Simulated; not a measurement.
# H₃ (doublet): correlated methods under varied settings at distance H1–H2 along a hydrogen transfer = 0.745 Å

What do other methods and options give for H₃ (doublet) at this geometry, and how long do they take?

Computed with an electronic-structure code, Gaussian basis. Level: the settings change from run to run.

9 further runs of the same task are left out: 1 for a mislabelled method, 8 that didn't finish.

## 1. The geometry

The geometry derives from fragments relaxed apart (PBE0/def2-TZVP) and kept rigid, so it is no stationary point. A hydrogen atom is moved between rigid fragments.

3 atoms, charge 0, spin multiplicity 2.

Atoms are counted from 1 here; the program's logs count them from 0.

Bond lengths: H1–H2 0.745 Å.

## 2. FCI/pcseg-2

in.yaml reads:

```yaml
crystal:
  periodic: [false, false, false]
  atoms:
    - {symbol: H, position_ang: [0.000000, 0.000000, -0.819000]}
    - {symbol: H, position_ang: [0.000000, 0.000000, -0.074000]}
    - {symbol: H, position_ang: [0.000000, 0.000000, 0.893000]}
basis:
  gaussian: {orbitals: pcseg-2}
magnetization: {spin_polarized: false, initial_magnetization: 1}
correlation: {method: fci, electrons: all}
```

Command:

```sh
> dft run in.yaml --threads 1 --pin off --events-out ev --progress --plain --max-ram 2393MiB
```

What it wrote:

```text
Functional definition: HF
  name "HF"
  cite "Fock, Z. Phys. 61, 126 (1930) doi:10.1007/BF01340294"
  parent pbe
  exchange = exact_x
  correlation = 0
412 factors; integrals over basis functions are off by at most 2.4e-7 eV
mean field evaluation 1: about -43.0499 eV, gradient 5.9e0 eV
mean field evaluation 2: about -43.0472 eV, gradient 5.9e0 eV
mean field evaluation 4: about -43.3660 eV, gradient 7.5e-1 eV
mean field evaluation 8: about -43.3839 eV, gradient 3.3e-2 eV
mean field -43.38387531 eV, -1.5943280111 hartree, gradient 1.3e-6 eV, S^2 0.750000; 0 other end points of the search recorded, 0 dependent functions left out
mean field evaluation 16: about -43.4750 eV, gradient 2.3e0 eV
reference -43.38387531 eV, -1.5943280111 hartree; 2, 1 occupied and 40, 41 virtual orbitals, 412 factors
state -44.91766180 eV, -1.6506936250 hartree
Total energy: -44.91766180 eV, -1.6506936250 hartree
```

It took 0.6 s on 1 thread of Arm Neoverse V2, shared host.

From the report: 10,305 determinants, symmetry A1.

## 3. CASCI(1,8)/def2-mTZVP

Changes to in.yaml since step 2:

```diff
@@ -7,4 +7,4 @@
 basis:
-  gaussian: {orbitals: pcseg-2}
+  gaussian: {orbitals: def2-mTZVP}
 magnetization: {spin_polarized: false, initial_magnetization: 1}
-correlation: {method: fci, electrons: all}
+correlation: {active_space: {window: {electrons: 1, orbitals: 8}, fixed_orbitals: true, states: [{multiplicity: 2, weights: [0.5, 0.5, 1]}], root: 2}}
```

Launched as before.

What it wrote:

```text
Functional definition: HF
  name "HF"
  cite "Fock, Z. Phys. 61, 126 (1930) doi:10.1007/BF01340294"
  parent pbe
  exchange = exact_x
  correlation = 0
144 factors; integrals over basis functions are off by at most 1.8e-7 eV
mean field evaluation 1: about -42.9300 eV, gradient 6.0e0 eV
mean field evaluation 2: about -42.9291 eV, gradient 6.0e0 eV
mean field evaluation 4: about -43.2410 eV, gradient 7.5e-1 eV
mean field evaluation 8: about -43.2598 eV, gradient 5.8e-3 eV
mean field -43.25982496 eV, -1.5897692446 hartree, gradient 9.3e-6 eV, S^2 0.750000; 0 other end points of the search recorded, 0 dependent functions left out
reference -43.25982496 eV, -1.5897692446 hartree; 2, 1 occupied and 7, 8 virtual orbitals, 144 factors
state -43.25982496 eV, -1.5897692446 hartree
state -34.07339009 eV, -1.2521739900 hartree
state -29.80707916 eV, -1.0953899553 hartree
Total energy: -29.80707916 eV, -1.0953899553 hartree
```

Wall time 0.06 s (1 thread of Arm Neoverse V2, shared host).

From the report: 8 determinants; active occupations (of the averaged states) 0.50, 0.25, 0.25, 0.00, 0.00, 0.00, 0.00, 0.00.

## 4. CCSD(T) on ROHF/STO-3G

in.yaml reads:

```yaml
crystal:
  periodic: [false, false, false]
  atoms:
    - {symbol: H, position_ang: [0.000000, 0.000000, -0.819000]}
    - {symbol: H, position_ang: [0.000000, 0.000000, -0.074000]}
    - {symbol: H, position_ang: [0.000000, 0.000000, 0.893000]}
basis:
  gaussian: {orbitals: STO-3G}
magnetization: {spin_polarized: false, initial_magnetization: 1}
correlation: {method: ccsd_t, electrons: valence}
```

The command is unchanged.

What it wrote:

```text
Functional definition: HF
  name "HF"
  cite "Fock, Z. Phys. 61, 126 (1930) doi:10.1007/BF01340294"
  parent pbe
  exchange = exact_x
  correlation = 0
30 factors; integrals over basis functions are off by at most 4.8e-7 eV
mean field evaluation 1: about -41.6863 eV, gradient 2.3e0 eV
mean field evaluation 2: about -41.7028 eV, gradient 2.3e0 eV
mean field evaluation 4: about -41.8558 eV, gradient 3.3e-1 eV
mean field evaluation 8: about -41.8578 eV, gradient 1.4e-4 eV
mean field evaluation 16: about -41.8578 eV, gradient 2.3e-6 eV
mean field -41.85783560 eV, -1.5382470860 hartree, gradient 2.3e-6 eV, S^2 0.750000; 0 other end points of the search recorded, 0 dependent functions left out
reference -41.85783560 eV, -1.5382470860 hartree; 2, 1 occupied and 1, 2 virtual orbitals, 30 factors
second order -0.35683761 eV of doubles, -0.08846925 eV of singles
cycle   1  -0.61349211 eV  change   -1.6e-1 eV  update   3.3e-2
cycle   2  -0.71205806 eV  change   -9.9e-2 eV  update   1.5e-2
cycle   3  -0.71929361 eV  change   -7.2e-3 eV  update   5.3e-3
cycle   4  -0.72113914 eV  change   -1.8e-3 eV  update   3.1e-4
cycle   5  -0.72059482 eV  change    5.4e-4 eV  update   6.5e-5
cycle   6  -0.72068679 eV  change   -9.2e-5 eV  update   1.7e-5
cycle   7  -0.72070119 eV  change   -1.4e-5 eV  update   2.6e-6
cycle   8  -0.72070081 eV  change    3.8e-7 eV  update   9.9e-8
perturbative correction 0.00000000 eV, 0.0000000000 hartree
Total energy: -42.57853641 eV, -1.5647323523 hartree
```

It took 0.06 s on 1 thread of Arm Neoverse V2, shared host.

From the report: correlation -0.7207 eV; T1 0.032; largest double amplitude 0.10.

## 5. CCSDT(Q) on ROHF/STO-3G

Changes to in.yaml since step 4:

```diff
@@ -9,2 +9,3 @@
 magnetization: {spin_polarized: false, initial_magnetization: 1}
-correlation: {method: ccsd_t, electrons: valence}
+correlation: {method: ccsdt_q, electrons: outside_noble_gas}
+output: {forces: true}
```

Launched as before.

What it wrote:

```text
Functional definition: HF
  name "HF"
  cite "Fock, Z. Phys. 61, 126 (1930) doi:10.1007/BF01340294"
  parent pbe
  exchange = exact_x
  correlation = 0
30 factors; integrals over basis functions are off by at most 1.6e-8 eV
mean field evaluation 1: about -41.6863 eV, gradient 2.3e0 eV
mean field evaluation 2: about -41.7028 eV, gradient 2.3e0 eV
mean field evaluation 4: about -41.8558 eV, gradient 3.3e-1 eV
mean field evaluation 8: about -41.8578 eV, gradient 1.4e-4 eV
mean field evaluation 16: about -41.8578 eV, gradient 2.3e-6 eV
mean field -41.85783561 eV, -1.5382470865 hartree, gradient 2.3e-6 eV, S^2 0.750000; 0 other end points of the search recorded, 0 dependent functions left out
reference -41.85783561 eV, -1.5382470865 hartree; 2, 1 occupied and 1, 2 virtual orbitals, 30 factors
second order -0.35683761 eV of doubles, -0.08846925 eV of singles
cycle   1  -0.61349211 eV  change   -1.6e-1 eV  update   3.3e-2
cycle   2  -0.71205814 eV  change   -9.9e-2 eV  update   1.5e-2
cycle   3  -0.71929377 eV  change   -7.2e-3 eV  update   5.3e-3
cycle   4  -0.72113913 eV  change   -1.8e-3 eV  update   3.1e-4
cycle   5  -0.72059485 eV  change    5.4e-4 eV  update   6.5e-5
cycle   6  -0.72068674 eV  change   -9.2e-5 eV  update   1.7e-5
cycle   7  -0.72070124 eV  change   -1.4e-5 eV  update   2.6e-6
cycle   8  -0.72070077 eV  change    4.7e-7 eV  update   1.0e-7
cycle   9  -0.72070059 eV  change    1.8e-7 eV  update   2.8e-8
perturbative correction 0.00000000 eV, 0.0000000000 hartree
the calculation of the forces begins
Total energy: -42.57853621 eV, -1.5647323448 hartree
Atom 0 at     0.000000     0.000000    -0.819000 Å, force    -0.000000    -0.000000    -3.278729 eV/Å
Atom 1 at     0.000000     0.000000    -0.074000 Å, force    -0.000000    -0.000000     0.630412 eV/Å
Atom 2 at     0.000000     0.000000     0.893000 Å, force    -0.000000    -0.000000     2.648316 eV/Å
Dipole moment:     0.000000     0.000000     0.018717 e Å
```

Run time: 0.75 s. Hardware: 1 thread of Arm Neoverse V2, shared host.

From the report: correlation -0.7207 eV; T1 0.032; largest double amplitude 0.10.

## 6. All runs side by side

| level | correlated | functions | energy (eV) | time |
| --- | --- | --- | --- | --- |
| FCI/pcseg-2 | all | 42 | -44.9177 | 0.6 s |
| CASCI(1,8)/def2-mTZVP (excited root 2 of an average) |  | 9 | -29.8071 | 0.06 s |
| CCSD(T) on ROHF/STO-3G | valence | 3 | -42.5785 | 0.06 s |
| CCSDT(Q) on ROHF/STO-3G | outside noble gas | 3 | -42.5785 | 0.75 s |

## 7. Summary of results

| quantity | value |
| --- | --- |
| runs | 4 |
| quickest | CASCI(1,8)/def2-mTZVP (excited root 2 of an average), 0.06 s |
| slowest | CCSDT(Q) on ROHF/STO-3G, 0.75 s |

What this shows: Total energies in different bases, with other cores or another treatment of relativity can't be set against each other. CCSDT(Q) on ROHF/STO-3G took 12 times as long as CASCI(1,8)/def2-mTZVP (excited root 2 of an average); the jobs differ in more than the method.
